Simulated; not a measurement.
With the unnamed program at the LDA level (PAW), Ta in the bcc (W type) structure (Im-3m) relaxes to a = 3.253 Å.

Electronic character: metallic (no gap).

Measured, for comparison: a (Å) 3.299 [static lattice; 0 K; as given in Daniel Mejia-Rodriguez, S. B. Trickey, Physical review. B. (2018), arXiv:1807.09216] against 3.253. The calculation is for a static lattice.

Symmetry was held in the LDA relaxation. No spin polarisation was allowed. Scalar-relativistic: spin–orbit coupling is off unless named, which matters more the heavier the elements.

Potentials: the later of the program's two PAW sets.
